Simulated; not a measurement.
# C2H3NO: a spread of methods and bases, part 2 of 2

Gaussian basis; the settings change from run to run. The steps go on from the part before.

**7. r2SCANh/def2-SVP**

Set apart from the defaults: multiplicity 3, atoms shaken by 0.03 Å, the search for lower states set to off.

Input file in.yaml:

```yaml
crystal:
  periodic: [false, false, false]
  atoms:
    - {symbol: C, position_ang: [-0.908315, 0.267749, -0.311984]}
    - {symbol: N, position_ang: [-0.421466, 0.478294, 0.836414]}
    - {symbol: C, position_ang: [0.681644, -0.178547, 0.314287]}
    - {symbol: O, position_ang: [-0.031584, -0.351643, -1.054750]}
    - {symbol: H, position_ang: [-1.854043, 0.593949, -0.758125]}
    - {symbol: H, position_ang: [0.923826, -1.204869, 0.758457]}
    - {symbol: H, position_ang: [1.644541, 0.351097, 0.189979]}
basis:
  gaussian: {orbitals: def2-SVP}
magnetization: {spin_polarized: true, initial_magnetization: 2}
hamiltonian: {xc: {name: r2SCANh}}
scf: {lower_state_search: off}
```

Launch:

```sh
$ dft run in.yaml --threads 2 --pin off --events-out ev --progress --plain --max-ram 4352MiB
```

Log, cut to the lines that bear on the results:

```text
Functional definition: r2SCANh
  name "r2SCANh"
  cite "Bursch, Neugebauer, Ehlert & Grimme, J. Chem. Phys. 156, 134105 (2022) doi:10.1063/5.0086040"
  cite "Furness, Kaplan, Ning, Perdew & Sun, J. Phys. Chem. Lett. 11, 8208 (2020) doi:10.1021/acs.jpclett.0c02405"
  cite "Furness, Kaplan, Ning, Perdew & Sun, J. Phys. Chem. Lett. 11, 9248 (2020) doi:10.1021/acs.jpclett.0c03077"
  parent r2scan
[...]
721 factors; integrals over basis functions are off by at most 1.1e-3 eV
[...]
mean field -5644.96470476 eV, -207.4486266054 hartree, gradient 1.7e-6 eV, S^2 2.010449; 0 other end points of the search recorded, 0 dependent functions left out
reference -5644.96471176 eV, -207.4486268625 hartree; 16, 14 occupied and 55, 57 virtual orbitals, 721 factors
Total energy: -5644.96471176 eV, -207.4486268625 hartree
Checks for a lower state left out: stability, starts, cluster_reference, orbital_swaps, neighbouring_geometries, increment
```

Run time: 2.3 s. Hardware: 2 threads of Arm Neoverse V1, shared host.

⟨S²⟩ 2.010.

**8. B97M-V/aug-cc-pVTZ**

Options: coordinates scaled by 0.92, density fitting with def2-universal-jkfit, a point charge of -1.00 e beside it, high accuracy, the search for lower states set to off.

Input file in.yaml:

```yaml
crystal:
  periodic: [false, false, false]
  atoms:
    - {symbol: C, position_ang: [-0.853673, 0.285101, -0.288753]}
    - {symbol: N, position_ang: [-0.378431, 0.458767, 0.772134]}
    - {symbol: C, position_ang: [0.664054, -0.214151, 0.259614]}
    - {symbol: O, position_ang: [0.015534, -0.350239, -0.916378]}
    - {symbol: H, position_ang: [-1.730538, 0.541315, -0.692444]}
    - {symbol: H, position_ang: [0.837563, -1.109098, 0.678113]}
    - {symbol: H, position_ang: [1.501794, 0.325653, 0.145669]}
basis:
  gaussian: {orbitals: aug-cc-pVTZ, fitting: {mean_field: def2-universal-jkfit}, point_charges: [{charge: -1.00, position_ang: [5.233, 0.445, -0.573]}]}
hamiltonian: {xc: {name: B97M-V}}
accuracy: high
scf: {lower_state_search: off}
```

Same command.

Log, cut to the lines that bear on the results:

```text
Functional definition: B97M-V
  name "B97M-V"
  cite "Mardirossian & Head-Gordon, J. Chem. Phys. 142, 074111 (2015) doi:10.1063/1.4907719"
  cite "Becke, J. Chem. Phys. 107, 8554 (1997) doi:10.1063/1.475007"
  cite "Vydrov & Van Voorhis, J. Chem. Phys. 133, 244103 (2010) doi:10.1063/1.3521275"
  # Of w^i u^j: cxij and so on, Table III.
[...]
  gx(w, u) = cx00 + cx01*u + cx02*u^2 + (cx10 + cx11*u)*w
  gss(w, u) = css00 + css02*u^2 + css10*w + (css32*w^3 + css42*w^4)*u^2
  gos(w, u) = cos00 + cos01*u + cos03*u^3 + cos10*w + cos32*w^3*u^2
[...]
      + integral(e_c_pw_mod_opposite_spin*gos(b97_w_opposite, b97_u_opposite)) + vv10(b, c)
[...]
358 factors; integrals over basis functions are off by at most 8.3e-1 eV
[...]
mean field -5657.74446078 eV, -207.9182739768 hartree, gradient 3.9e-8 eV, S^2 0.000000; 0 other end points of the search recorded, 0 dependent functions left out
reference -5657.74446805 eV, -207.9182742438 hartree; 15, 15 occupied and 238, 238 virtual orbitals, 358 factors
Total energy: -5657.74446805 eV, -207.9182742438 hartree
Checks for a lower state left out: stability, starts, cluster_reference, orbital_swaps, neighbouring_geometries, increment
```

Wall time 23 s (2 threads of Arm Neoverse V1, shared host); peak memory 0.35 GiB.

**9. HSE06/6-31G***

Set apart from the defaults: unrestricted orbitals, high accuracy.

Input file in.yaml:

```yaml
crystal:
  periodic: [false, false, false]
  atoms:
    - {symbol: C, position_ang: [-0.927905, 0.309892, -0.313862]}
    - {symbol: N, position_ang: [-0.411338, 0.498660, 0.839276]}
    - {symbol: C, position_ang: [0.721798, -0.232772, 0.282189]}
    - {symbol: O, position_ang: [0.016884, -0.380694, -0.996063]}
    - {symbol: H, position_ang: [-1.881019, 0.588386, -0.752656]}
    - {symbol: H, position_ang: [0.910394, -1.205542, 0.737079]}
    - {symbol: H, position_ang: [1.632385, 0.353971, 0.158336]}
basis:
  gaussian: {orbitals: "6-31G*"}
magnetization: {spin_polarized: true, initial_magnetization: 0}
hamiltonian: {xc: {name: HSE06}}
accuracy: high
output: {forces: true}
```

Same command.

Log, cut to the lines that bear on the results:

```text
Functional definition: HSE06
  name "HSE06"
  cite "Heyd, Scuseria & Ernzerhof, J. Chem. Phys. 118, 8207 (2003) doi:10.1063/1.1564060"
  cite "Krukau, Vydrov, Izmaylov & Scuseria, J. Chem. Phys. 125, 224106 (2006) doi:10.1063/1.2404663"
  cite "Heyd & Scuseria, J. Chem. Phys. 120, 7274 (2004) doi:10.1063/1.1668634"
  cite "Ernzerhof & Perdew, J. Chem. Phys. 109, 3313 (1998) doi:10.1063/1.476928"
  cite "Perdew, Burke & Ernzerhof, Phys. Rev. Lett. 77, 3865 (1996) doi:10.1103/PhysRevLett.77.3865"
  parent pbe
[...]
  # The whole range is PBE's own exchange, as in plane waves. The composition of these papers is wPBEh.
[...]
1519 factors; integrals over basis functions are off by at most 3.1e-9 eV
75 factors; integrals over basis functions are off by at most 1.5e-9 eV
[...]
mean field -5651.35780856 eV, -207.6835688367 hartree, gradient 2.5e-8 eV, S^2 0.000000; 0 other end points of the search recorded, 0 dependent functions left out
[...]
reference -5651.35781024 eV, -207.6835688986 hartree; 15, 15 occupied and 51, 51 virtual orbitals, 1519 factors
Total energy: -5651.35781024 eV, -207.6835688986 hartree
Atom 0 at    -0.927905     0.309892    -0.313862 Å, force    -0.076931    -0.025088    -0.164762 eV/Å
Atom 1 at    -0.411338     0.498660     0.839276 Å, force     0.048687     0.166396     0.510994 eV/Å
Atom 2 at     0.721798    -0.232772     0.282189 Å, force    -0.126362     0.032193    -0.073979 eV/Å
Atom 3 at     0.016884    -0.380694    -0.996063 Å, force     0.125245    -0.146811    -0.237525 eV/Å
Atom 4 at    -1.881019     0.588386    -0.752656 Å, force    -0.068247     0.012958    -0.050233 eV/Å
Atom 5 at     0.910394    -1.205542     0.737079 Å, force     0.024932    -0.070895     0.026641 eV/Å
Atom 6 at     1.632385     0.353971     0.158336 Å, force     0.072675     0.031247    -0.011136 eV/Å
Dipole moment:     0.093108    -0.098095    -0.148115 e Å
```

Run time: 5.5 s. Hardware: 2 threads of Arm Neoverse V1, shared host; peak memory 0.25 GiB.

Largest force 0.540 eV/Å, dipole 0.96 D, ⟨S²⟩ 0.000.

**10. PBE-QIDH/def2-SVPD**

Edit in.yaml of step 9 so:

```diff
@@ -11,6 +11,3 @@
 basis:
-  gaussian: {orbitals: "6-31G*"}
-magnetization: {spin_polarized: true, initial_magnetization: 0}
-hamiltonian: {xc: {name: HSE06}}
-accuracy: high
-output: {forces: true}
+  gaussian: {orbitals: def2-SVPD}
+hamiltonian: {xc: {name: PBE-QIDH}}
```

The command is unchanged.

Log, cut to the lines that bear on the results:

```text
Functional definition: PBE-QIDH
  name "PBE-QIDH"
  cite "Brémond, Sancho-García, Pérez-Jiménez & Adamo, J. Chem. Phys. 141, 031101 (2014) doi:10.1063/1.4890314"
  cite "Perdew, Burke & Ernzerhof, Phys. Rev. Lett. 77, 3865 (1996) doi:10.1103/PhysRevLett.77.3865"
[...]
1058 factors; integrals over basis functions are off by at most 8.2e-4 eV
[...]
mean field -5639.05750831 eV, -207.2315411401 hartree, gradient 6.1e-6 eV, S^2 0.000000; 0 other end points of the search recorded, 0 dependent functions left out
4 core orbitals not correlated: weight in the atoms' cores, before any rotation towards them, 1.000 or more for the frozen orbitals, at most 0.000 for the correlated occupied ones
reference -5639.05751982 eV, -207.2315415628 hartree; 11, 11 occupied and 92, 92 virtual orbitals, 1058 factors
second order -19.56314856 eV of doubles, -0.00000000 eV of singles
Total energy: -5645.57856934 eV, -207.4711857126 hartree
```

Wall time 2 s (2 threads of Arm Neoverse V1, shared host).

**11. The runs in one table**

```
             level  charge  multiplicity              geometry  functions  energy (eV)    time
wB97X/ANO-RCC-VTZP       1             2               relaxed        162    -5651.402    59 s
 PBEsol/def2-TZVPP       0             1               relaxed        166    -5632.608  0.85 s
       BLYP/6-31G*       0             1                shaken         66    -5656.071   1.2 s
 HSE06/aug-pcseg-2      -1             2                scaled        253    -5651.404    96 s
   r2SCAN50/STO-3G       0             1               relaxed         23    -5580.664     1 s
  r2SCANh/def2-SVP       0             3                shaken         71    -5644.965   2.3 s
B97M-V/aug-cc-pVTZ       0             1  scaled, point charge        253    -5657.744    23 s
      HSE06/6-31G*       0             1               relaxed         66    -5651.358   5.5 s
PBE-QIDH/def2-SVPD       0             1               relaxed        107    -5645.579     2 s
```

**12. Outcome**

The summary covers parts 1 to 2.

```
                                         quantity                      value
                                             runs                          9
                                         quickest  PBEsol/def2-TZVPP, 0.85 s
                                          slowest    HSE06/aug-pcseg-2, 96 s
spread of total energies, same state and geometry                    70.7 eV
                  dipole, same state and geometry             0.96 to 1.09 D
```

Run time spans a factor of 113, from PBEsol/def2-TZVPP to HSE06/aug-pcseg-2. The jobs differ in tasks and options as well as level. The totals spread over 71 eV; they can't be compared across methods or bases. At the PBE0-D4/def2-TZVP geometry and in the same state, runs without warnings or point charges leave forces up to 4.20 eV/Å (r2SCAN50/STO-3G).
